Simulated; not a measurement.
# BHO (singlet): one geometry, many settings at distance B1–O2 = 1.399 Å

Aim: run BHO (singlet) at one geometry under a spread of methods and options, and see what each costs and gives.

Method: the settings change from run to run; program: unnamed code, Gaussian basis.

24 further runs of the same task are left out: 8 for a known fault of the program, 13 that didn't finish, 3 set aside as unsound or not needed. Runs told in other sessions of the task aren't counted.

## Step 1: What is computed

The geometry derives from a PBE0/def2-TZVP stationary point (not a proven minimum). One bond is set to the value named and the two fragments are kept rigid.

3 atoms, charge 0, spin multiplicity 1.

Atoms are counted from 1 here; the program's logs count them from 0.

Bond lengths: B1–O2 1.399 Å, O2–H3 0.952 Å. Angles: B1–O2–H3 180.0°.

## Step 2: HF/def2-SVP

in.yaml reads:

```yaml
crystal:
  periodic: [false, false, false]
  atoms:
    - {symbol: B, position_ang: [0.000000, 0.000000, 1.250078]}
    - {symbol: O, position_ang: [0.000000, 0.000000, -0.148922]}
    - {symbol: H, position_ang: [0.000000, 0.000000, -1.101157]}
basis:
  gaussian: {orbitals: def2-SVP}
magnetization: {spin_polarized: false}
hamiltonian: {xc: hf}
scf: {lower_state_search: off}
output: {forces: true, orbitals: {seedname: orbitals}}
```

The run is started by

```bash
> dft run in.yaml --threads 1 --pin off --events-out ev --progress --plain --max-ram 2393MiB
```

Log:

```text
Functional definition: HF
  name "HF"
  cite "Fock, Z. Phys. 61, 126 (1930) doi:10.1007/BF01340294"
  parent pbe
  exchange = exact_x
  correlation = 0
these checks for a lower state are left out or cut short: stability, starts, cluster_reference, orbital_swaps, neighbouring_geometries, increment
329 factors; integrals over basis functions are off by at most 9.9e-4 eV
mean field evaluation 1: about -2719.4209 eV, gradient 2.9e1 eV
mean field evaluation 2: about -2719.4217 eV, gradient 2.9e1 eV
mean field evaluation 4: about -2721.1501 eV, gradient 2.0e0 eV
mean field evaluation 8: about -2721.1697 eV, gradient 6.4e-5 eV
mean field -2721.16973469 eV, -100.0011432749 hartree, gradient 6.9e-7 eV, S^2 0.000000; 0 other end points of the search recorded, 0 dependent functions left out
the calculation of the forces begins
reference -2721.16973469 eV, -100.0011432749 hartree; 7, 7 occupied and 26, 26 virtual orbitals, 329 factors
Total energy: -2721.16973469 eV, -100.0011432749 hartree
Atom 0 at     0.000000     0.000000     1.250078 Å, force     0.000000     0.000000    -5.484744 eV/Å
Atom 1 at     0.000000     0.000000    -0.148922 Å, force     0.000000    -0.000000     4.623611 eV/Å
Atom 2 at     0.000000     0.000000    -1.101157 Å, force    -0.000000     0.000000     0.861133 eV/Å
Dipole moment:    -0.000000     0.000000    -0.681097 e Å
Checks for a lower state left out: stability, starts, cluster_reference, orbital_swaps, neighbouring_geometries, increment
```

It took 0.18 s on 1 thread of Intel Xeon at 2.60GHz, shared host.

## Step 3: CASSCF(10,6)/6-31G

in.yaml reads:

```yaml
crystal:
  periodic: [false, false, false]
  atoms:
    - {symbol: B, position_ang: [0.000000, 0.000000, 1.250078]}
    - {symbol: O, position_ang: [0.000000, 0.000000, -0.148922]}
    - {symbol: H, position_ang: [0.000000, 0.000000, -1.101157]}
basis:
  gaussian: {orbitals: 6-31G}
correlation: {active_space: {window: {electrons: 10, orbitals: 6}, states: [{multiplicity: 1, weights: [1, 1, 0.5]}], root: 2}}
output: {forces: true}
```

Launched as before.

Log, cut to the lines that bear on the results:

```text
Functional definition: HF
  name "HF"
  cite "Fock, Z. Phys. 61, 126 (1930) doi:10.1007/BF01340294"
  parent pbe
[...]
390 factors; integrals over basis functions are off by at most 6.0e-8 eV
[...]
mean field -2722.42112489 eV, -100.0471310163 hartree, gradient 4.2e-6 eV, S^2 0.000000; 0 other end points of the search recorded, 0 dependent functions left out
reference -2722.42112489 eV, -100.0471310163 hartree; 7, 7 occupied and 13, 13 virtual orbitals, 390 factors
state -2722.76938585 eV, -100.0599293706 hartree
state -2715.68940428 eV, -99.7997448470 hartree
state -2713.33577742 eV, -99.7132506551 hartree
[...]
Total energy: -2713.33577742 eV, -99.7132506551 hartree
Atom 0 at     0.000000     0.000000     1.250078 Å, force     0.000000    -0.000000     9.071239 eV/Å
Atom 1 at     0.000000     0.000000    -0.148922 Å, force    -0.000000    -0.000000    -7.970022 eV/Å
Atom 2 at     0.000000     0.000000    -1.101157 Å, force     0.000000     0.000000    -1.101217 eV/Å
Dipole moment:    -0.000000    -0.000000    -1.551692 e Å
```

Wall time 0.36 s (1 thread of Intel Xeon at 2.60GHz, shared host).

From the report: 36 determinants; active occupations (of the averaged states) 2.00, 2.00, 1.99, 1.80, 1.58, 0.63.

## Step 4: NEVPT4(SD)(4,3)/6-31G

in.yaml reads:

```yaml
crystal:
  periodic: [false, false, false]
  atoms:
    - {symbol: B, position_ang: [0.000000, 0.000000, 1.250078]}
    - {symbol: O, position_ang: [0.000000, 0.000000, -0.148922]}
    - {symbol: H, position_ang: [0.000000, 0.000000, -1.101157]}
basis:
  gaussian: {orbitals: 6-31G, point_charges: [{charge: -1.00, position_ang: [4.633, 0.726, 0.117]}]}
correlation: {method: fic_nevpt4_sd, electrons: outside_noble_gas, active_space: {window: {electrons: 4, orbitals: 3}, states: [{multiplicity: 1, weights: [1, 0.5, 0.5]}]}}
scf: {lower_state_search: off}
```

Launched as before.

Log, cut to the lines that bear on the results:

```text
Functional definition: HF
  name "HF"
  cite "Fock, Z. Phys. 61, 126 (1930) doi:10.1007/BF01340294"
  parent pbe
[...]
390 factors; integrals over basis functions are off by at most 6.0e-8 eV
[...]
mean field -2722.46051316 eV, -100.0485785087 hartree, gradient 4.7e-6 eV, S^2 0.000000; 0 other end points of the search recorded, 0 dependent functions left out
reference -2722.46051316 eV, -100.0485785087 hartree; 7, 7 occupied and 13, 13 virtual orbitals, 390 factors
state -2722.64494830 eV, -100.0553563750 hartree
state -2715.47960474 eV, -99.7920348559 hartree
state -2713.07064215 eV, -99.7035071138 hartree
state -2722.64494830 eV, -100.0553563750 hartree; corrected -2727.36645107 eV, -100.2288684014 hartree
state -2715.47960474 eV, -99.7920348559 hartree; corrected -2720.55665677 eV, -99.9786130769 hartree
state -2713.07064215 eV, -99.7035071138 hartree; corrected -2718.69337481 eV, -99.9101387277 hartree
Total energy: -2723.49573343 eV, -100.0866221519 hartree
Checks for a lower state left out: stability, starts, cluster_reference, orbital_swaps, neighbouring_geometries, increment
```

It took 0.3 s on 1 thread of Intel Xeon at 2.60GHz, shared host.

From the report: 9 determinants; active occupations (of the averaged states) 1.75, 1.73, 0.52.

## Step 5: CCSDT(Q) on RHF/6-31G

in.yaml reads:

```yaml
crystal:
  periodic: [false, false, false]
  atoms:
    - {symbol: B, position_ang: [0.000000, 0.000000, 1.250078]}
    - {symbol: O, position_ang: [0.000000, 0.000000, -0.148922]}
    - {symbol: H, position_ang: [0.000000, 0.000000, -1.101157]}
basis:
  gaussian: {orbitals: 6-31G, fitting: {mean_field: def2-universal-jkfit}}
magnetization: {spin_polarized: false}
correlation: {method: ccsdt_q, electrons: all}
scf: {lower_state_search: off}
```

Launched as before.

Log, cut to the lines that bear on the results:

```text
Functional definition: HF
  name "HF"
  cite "Fock, Z. Phys. 61, 126 (1930) doi:10.1007/BF01340294"
  parent pbe
[...]
170 factors; integrals over basis functions are off by at most 1.8e-2 eV
[...]
mean field -2722.42058036 eV, -100.0471110054 hartree, gradient 2.5e-6 eV, S^2 0.000000; 0 other end points of the search recorded, 0 dependent functions left out
reference -2722.42058036 eV, -100.0471110054 hartree; 7, 7 occupied and 13, 13 virtual orbitals, 170 factors
second order -4.60104894 eV of doubles, -0.00000000 eV of singles
cycle   1  -4.65432611 eV  change   -5.3e-2 eV  update   1.0e-1
[...]
cycle  14  -5.15810456 eV  change   -6.5e-7 eV  update   3.9e-7
perturbative correction -0.02105192 eV, -0.0007736438 hartree
Total energy: -2727.59973685 eV, -100.2374414956 hartree
Checks for a lower state left out: stability, starts, cluster_reference, orbital_swaps, neighbouring_geometries, increment
```

It took 1.1 s on 1 thread of Intel Xeon at 2.60GHz, shared host.

From the report: correlation -5.1792 eV; T1 0.018; largest double amplitude 0.13.

## Step 6: CCSD on RHF/def2-SVPD

in.yaml reads:

```yaml
crystal:
  periodic: [false, false, false]
  atoms:
    - {symbol: B, position_ang: [0.000000, 0.000000, 1.250078]}
    - {symbol: O, position_ang: [0.000000, 0.000000, -0.148922]}
    - {symbol: H, position_ang: [0.000000, 0.000000, -1.101157]}
basis:
  gaussian: {orbitals: def2-SVPD}
magnetization: {spin_polarized: false}
correlation: {method: ccsd, electrons: outside_noble_gas}
```

Same command.

Log, cut to the lines that bear on the results:

```text
Functional definition: HF
  name "HF"
  cite "Fock, Z. Phys. 61, 126 (1930) doi:10.1007/BF01340294"
  parent pbe
[...]
499 factors; integrals over basis functions are off by at most 1.0e-3 eV
[...]
mean field -2721.34734999 eV, -100.0076705167 hartree, gradient 6.8e-7 eV, S^2 0.000000; 0 other end points of the search recorded, 0 dependent functions left out
2 core orbitals not correlated: weight in the atoms' cores, before any rotation towards them, 1.000 or more for the frozen orbitals, at most 0.000 for the correlated occupied ones
reference -2721.34734999 eV, -100.0076705167 hartree; 5, 5 occupied and 44, 44 virtual orbitals, 499 factors
second order -7.18985545 eV of doubles, -0.00000000 eV of singles
cycle   1  -7.30120317 eV  change   -1.1e-1 eV  update   9.3e-2
[...]
cycle  10  -7.67462713 eV  change    8.3e-6 eV  update   6.0e-6
Total energy: -2729.02197712 eV, -100.2897078618 hartree
```

It took 0.54 s on 1 thread of Intel Xeon at 2.60GHz, shared host.

From the report: correlation -7.6746 eV; T1 0.020; largest double amplitude 0.09.

## Step 7: CCSD(T)/def2-SVP

in.yaml: that of step 6 with these lines changed.

```diff
@@ -7,4 +7,5 @@
 basis:
-  gaussian: {orbitals: def2-SVPD}
-magnetization: {spin_polarized: false}
-correlation: {method: ccsd, electrons: outside_noble_gas}
+  gaussian: {orbitals: def2-SVP}
+magnetization: {spin_polarized: true, initial_magnetization: 0}
+hamiltonian: {xc: {name: PBE0}}
+correlation: {method: ccsd_t, electrons: valence}
```

Launched as before.

Log, cut to the lines that bear on the results:

```text
Functional definition: PBE0
  name "PBE0"
  cite "Adamo & Barone, J. Chem. Phys. 110, 6158 (1999) doi:10.1063/1.478522"
  cite "Perdew, Burke & Ernzerhof, Phys. Rev. Lett. 77, 3865 (1996) doi:10.1103/PhysRevLett.77.3865"
  parent pbe
[...]
329 factors; integrals over basis functions are off by at most 9.9e-4 eV
[...]
mean field -2732.54695176 eV, -100.4192482904 hartree, gradient 7.4e-6 eV, S^2 0.000000; 0 other end points of the search recorded, 0 dependent functions left out
2 core orbitals not correlated: weight in the atoms' cores, before any rotation towards them, 1.000 or more for the frozen orbitals, at most 0.000 for the correlated occupied ones
reference -2720.92483743 eV, -99.9921434664 hartree; 5, 5 occupied and 26, 26 virtual orbitals, 329 factors
second order -7.21550434 eV of doubles, -0.17945593 eV of singles
cycle   1  -7.18837893 eV  change    2.0e-1 eV  update   1.0e-1
[...]
cycle   9  -7.56530432 eV  change   -4.3e-6 eV  update   7.3e-6
perturbative correction -0.25524083 eV, -0.0093799274 hartree
Total energy: -2728.74538258 eV, -100.2795431997 hartree
```

Run time: 0.84 s. Hardware: 1 thread of Intel Xeon at 2.60GHz, shared host.

From the report: ⟨S²⟩ of the determinant 0.000 (pure singlet: 0.00); correlation -7.8205 eV; T1 0.008; largest double amplitude 0.11. The orbitals are Kohn-Sham ones, so correlation energy and T1 don't compare with those on Hartree-Fock orbitals.

## Step 8: BCCD on UHF/6-31++G**

in.yaml: that of step 7 with these lines changed.

```diff
@@ -7,5 +7,5 @@
 basis:
-  gaussian: {orbitals: def2-SVP}
+  gaussian: {orbitals: "6-31++G**"}
 magnetization: {spin_polarized: true, initial_magnetization: 0}
-hamiltonian: {xc: {name: PBE0}}
-correlation: {method: ccsd_t, electrons: valence}
+correlation: {method: bccd, electrons: outside_noble_gas}
+accuracy: high
```

Same command.

Log, cut to the lines that bear on the results:

```text
Functional definition: HF
  name "HF"
  cite "Fock, Z. Phys. 61, 126 (1930) doi:10.1007/BF01340294"
  parent pbe
[...]
746 factors; integrals over basis functions are off by at most 3.3e-9 eV
[...]
mean field -2723.53994374 eV, -100.0882468509 hartree, gradient 1.8e-8 eV, S^2 0.000000; 2 other end points of the search recorded, 0 dependent functions left out
2 core orbitals not correlated: weight in the atoms' cores, before any rotation towards them, 1.000 or more for the frozen orbitals, at most 0.000 for the correlated occupied ones
reference -2723.53994374 eV, -100.0882468509 hartree; 5, 5 occupied and 37, 37 virtual orbitals, 746 factors
second order -6.89555839 eV of doubles, -0.00000000 eV of singles
cycle   1  -6.99088571 eV  change   -9.5e-2 eV  update   9.2e-2
[...]
cycle  22  -7.33314376 eV  change  -5.6e-11 eV  update  7.8e-10
Total energy: -2730.87308750 eV, -100.3577349134 hartree
```

Run time: 2.3 s. Hardware: 1 thread of Intel Xeon at 2.60GHz, shared host.

From the report: ⟨S²⟩ of the determinant 0.000 (pure singlet: 0.00); correlation -7.3331 eV; largest double amplitude 0.09.

## Step 9: NEVPT4(SD)(4,3)/6-31G

in.yaml reads:

```yaml
crystal:
  periodic: [false, false, false]
  atoms:
    - {symbol: B, position_ang: [0.000000, 0.000000, 1.250078]}
    - {symbol: O, position_ang: [0.000000, 0.000000, -0.148922]}
    - {symbol: H, position_ang: [0.000000, 0.000000, -1.101157]}
basis:
  gaussian: {orbitals: 6-31G}
correlation: {method: fic_nevpt4_sd, electrons: all, active_space: {window: {electrons: 4, orbitals: 3}, states: [{multiplicity: 1, weights: [0.5, 1]}], root: 0}}
```

Same command.

Log, cut to the lines that bear on the results:

```text
Functional definition: HF
  name "HF"
  cite "Fock, Z. Phys. 61, 126 (1930) doi:10.1007/BF01340294"
  parent pbe
[...]
390 factors; integrals over basis functions are off by at most 6.0e-8 eV
[...]
mean field -2722.42112489 eV, -100.0471310163 hartree, gradient 4.2e-6 eV, S^2 0.000000; 0 other end points of the search recorded, 0 dependent functions left out
reference -2722.42112489 eV, -100.0471310163 hartree; 7, 7 occupied and 13, 13 virtual orbitals, 390 factors
state -2722.59282137 eV, -100.0534407455 hartree
state -2715.96891411 eV, -99.8100166436 hartree
state -2722.59282137 eV, -100.0534407455 hartree; corrected -2727.31444285 eV, -100.2269571344 hartree
state -2715.96891411 eV, -99.8100166436 hartree; corrected -2720.50554330 eV, -99.9767346912 hartree
state -2721.67050380 eV, -100.0195462003 hartree
state -2714.55811416 eV, -99.7581707019 hartree
state -2721.67050380 eV, -100.0195462003 hartree; corrected -2727.31479293 eV, -100.2269699999 hartree
state -2714.55811416 eV, -99.7581707019 hartree; corrected -2718.50764570 eV, -99.9033133087 hartree
state -2722.59282137 eV, -100.0534407455 hartree; corrected -2727.31444285 eV, -100.2269571344 hartree
state -2715.96891411 eV, -99.8100166436 hartree; corrected -2720.50554330 eV, -99.9767346912 hartree
Total energy: -2727.31444285 eV, -100.2269571344 hartree
```

It took 0.63 s on 1 thread of Intel Xeon at 2.60GHz, shared host.

From the report: 9 determinants; active occupations (of the averaged states) 2.00, 1.32, 0.68.

## Step 10: MP2 on RHF/def2-SVPD

in.yaml reads:

```yaml
crystal:
  periodic: [false, false, false]
  atoms:
    - {symbol: B, position_ang: [0.000000, 0.000000, 1.250078]}
    - {symbol: O, position_ang: [0.000000, 0.000000, -0.148922]}
    - {symbol: H, position_ang: [0.000000, 0.000000, -1.101157]}
basis:
  gaussian: {orbitals: def2-SVPD}
magnetization: {spin_polarized: false}
hamiltonian: {pseudopotentials: {relativity: none}}
correlation: {method: mp2, electrons: all}
output: {forces: true}
```

The command is unchanged.

Log, cut to the lines that bear on the results:

```text
Functional definition: HF
  name "HF"
  cite "Fock, Z. Phys. 61, 126 (1930) doi:10.1007/BF01340294"
  parent pbe
[...]
499 factors; integrals over basis functions are off by at most 1.0e-3 eV
[...]
mean field -2721.34734999 eV, -100.0076705167 hartree, gradient 6.8e-7 eV, S^2 0.000000; 0 other end points of the search recorded, 0 dependent functions left out
reference -2721.34734999 eV, -100.0076705167 hartree; 7, 7 occupied and 44, 44 virtual orbitals, 499 factors
second order -7.32194518 eV of doubles, -0.00000000 eV of singles
[...]
Total energy: -2728.66929517 eV, -100.2767470389 hartree
Atom 0 at     0.000000     0.000000     1.250078 Å, force     0.000000     0.000000    -4.351525 eV/Å
Atom 1 at     0.000000     0.000000    -0.148922 Å, force     0.000000     0.000000     4.664618 eV/Å
Atom 2 at     0.000000     0.000000    -1.101157 Å, force    -0.000000    -0.000000    -0.313093 eV/Å
Dipole moment:    -0.000000    -0.000000    -0.663399 e Å
```

Wall time 0.42 s (1 thread of Intel Xeon at 2.60GHz, shared host).

## Step 11: The runs in one table

| level | correlated | functions | energy (eV) | time |
| --- | --- | --- | --- | --- |
| HF/def2-SVP |  | 33 | -2721.1697 | 0.18 s |
| CASSCF(10,6)/6-31G (excited root 2 of an average) |  | 20 | -2713.3358 | 0.36 s |
| NEVPT4(SD)(4,3)/6-31G (mean of several states, beside a point charge) | outside noble gas | 20 | -2723.4957 | 0.3 s |
| CCSDT(Q) on RHF/6-31G | all | 20 | -2727.5997 | 1.1 s |
| CCSD on RHF/def2-SVPD | outside noble gas | 51 | -2729.0220 | 0.54 s |
| CCSD(T)/def2-SVP (on PBE0 orbitals) | valence | 33 | -2728.7454 | 0.84 s |
| BCCD on UHF/6-31++G** | outside noble gas | 44 | -2730.8731 | 2.3 s |
| NEVPT4(SD)(4,3)/6-31G (lowest root of an average) | all | 20 | -2727.3144 | 0.63 s |
| MP2 on RHF/def2-SVPD | all | 51 | -2728.6693 | 0.42 s |

## Step 12: What came out

| quantity | value |
| --- | --- |
| runs | 9 |
| quickest | HF/def2-SVP, 0.18 s |
| slowest | BCCD on UHF/6-31++G**, 2.3 s |

**Reading.** Total energies in different bases, with other cores or another treatment of relativity can't be set against each other. BCCD on UHF/6-31++G** took 13 times as long as HF/def2-SVP; the jobs differ in more than the method.
